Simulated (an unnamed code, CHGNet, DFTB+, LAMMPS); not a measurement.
# Diamond-structure Si, elastic constant C44

Reference value: 80.2 GPa (measured, low temperature, not corrected to a static lattice; as tabulated in Tanner et al. (2021), arXiv:2110.11888).

```json
[
 {"level (code)": "spline MEAM Si_2.meam.spline (LAMMPS)", "value (GPa)": "58.8", "cell (Å³/atom)": "20.03"},
 {"level (code)": "DFTB cp2k-nonscc (DFTB+)", "value (GPa)": "89.3", "cell (Å³/atom)": "19.81"},
 {"level (code)": "CHGNet-r²SCAN (CHGNet)", "value (GPa)": "?", "cell (Å³/atom)": "20.14"},
 {"level (code)": "LDA (unnamed code)", "value (GPa)": "75.5", "cell (Å³/atom)": "19.70"},
 {"level (code)": "PBE (unnamed code)", "value (GPa)": "?", "cell (Å³/atom)": "20.46"},
 {"level (code)": "r²SCAN (unnamed code)", "value (GPa)": "81.4", "cell (Å³/atom)": "20.17"},
 {"level (code)": "B3LYP (VWN-RPA form) (unnamed code)", "value (GPa)": "82.8", "cell (Å³/atom)": "20.64"},
 {"level (code)": "HSE06 (unnamed code)", "value (GPa)": "81.4", "cell (Å³/atom)": "20.12"},
 {"level (code)": "LC-ωPBE (unnamed code)", "value (GPa)": "91.2", "cell (Å³/atom)": "19.58"},
 {"level (code)": "PBE0 (unnamed code)", "value (GPa)": "82.1", "cell (Å³/atom)": "20.08"},
 {"level (code)": "r²SCAN0 (unnamed code)", "value (GPa)": "?", "cell (Å³/atom)": "19.97"},
 {"level (code)": "Hartree–Fock (unnamed code)", "value (GPa)": "?", "cell (Å³/atom)": "20.86"}
]
```

Question: Some entries are withheld; supply them.

Answer: 
- CHGNet-r²SCAN (CHGNet), value (GPa): 23.0
- PBE (unnamed code), value (GPa): 74.2
- r²SCAN0 (unnamed code), value (GPa): 85.8
- Hartree–Fock (unnamed code), value (GPa): 99.3

Differences against the reference: spline MEAM Si_2.meam.spline -27 %, DFTB cp2k-nonscc +11.3 %, CHGNet-r²SCAN -71 %, LDA -5.9 %, PBE -7.5 %, r²SCAN +1.5 %, B3LYP (VWN-RPA form) +3.2 %, HSE06 +1.5 %, LC-ωPBE +13.7 %, PBE0 +2.4 %, r²SCAN0 +7.0 %, Hartree–Fock +24 %.

Leaving aside spline MEAM Si_2.meam.spline, which can be fitted to such values or carry a doubt: Nearest, and too close to rank with a margin of 5.0 % (twice that across the reference) picked here for doubts on the reference and the settings, and for temperature and zero-point motion: r²SCAN (+1.5 %), HSE06 (+1.5 %), PBE0 (+2.4 %), B3LYP (VWN-RPA form) (+3.2 %), LDA (-5.9 %), PBE (-7.5 %). Farthest off: CHGNet-r²SCAN (-71 %). Within 10 %: LDA, PBE, r²SCAN, B3LYP (VWN-RPA form), HSE06, PBE0, r²SCAN0. Of the first-principles levels, DFT without exact exchange (LDA, PBE, r²SCAN) would do here.

The measured value isn't corrected to a static lattice, so vibrations enter the comparison.  DFTB cp2k-nonscc: this tight-binding set is not self-consistent in the charges. Each level is taken at its own relaxed cell. Cutoffs and k meshes differ between the levels. The unnamed code's density-functional and Hartree–Fock values are scalar-relativistic unless marked +SOC, with PAW data made under PBE.

Empirical potentials (spline MEAM Si_2.meam.spline) are fitted to chosen data, which need not cover the solid at hand: agreement can be built in, and what lay outside the fit can be far off. Machine-learned potentials (CHGNet-r²SCAN) are trained on DFT data, which may include these solids.

Differences are worked out from the printed values.
